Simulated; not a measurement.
### Question
ZnF2 (rutile, space group No. 136) is relaxed with LDA (plane waves, PAW). What lattice parameters of the conventional cell result?

### Answer
a = 4.631 Å, c = 3.088 Å.

### Question
Give the free coordinates with the occupied sites.

### Answer
In one choice of origin and axes:

| atom | site | symmetry | x | y | z |
|---|---|---|---|---|---|
| Zn | 2a | m.mm | 0.0000 | 0.0000 | 0.0000 |
| F | 4f | m.2m | 0.3033 | 0.3033 | 0.0000 |

### Question
Is it a metal or does it have a gap at this level?

### Answer
A gap of 3.45 eV, direct.

Measured, for comparison: gap (eV) 7.50 [temperature not stated; as given in Dominik Kurzydłowski, Anna Oleksiak, Sharad Babu Pillai et al., Inorganic Chemistry (2020), arXiv:1912.01850] against 3.45; a (Å) 4.704 [room temperature; as given in Dominik Kurzydłowski, Anna Oleksiak, Sharad Babu Pillai et al., Inorganic Chemistry (2020), arXiv:1912.01850] against 4.631; c (Å) 3.134 [room temperature; as given in Dominik Kurzydłowski, Anna Oleksiak, Sharad Babu Pillai et al., Inorganic Chemistry (2020), arXiv:1912.01850] against 3.088. The calculation is for a static lattice.

Space group P4_2/mnm (rutile). Symmetry was held in the LDA relaxation.

Potentials: the later of the program's two PAW sets.
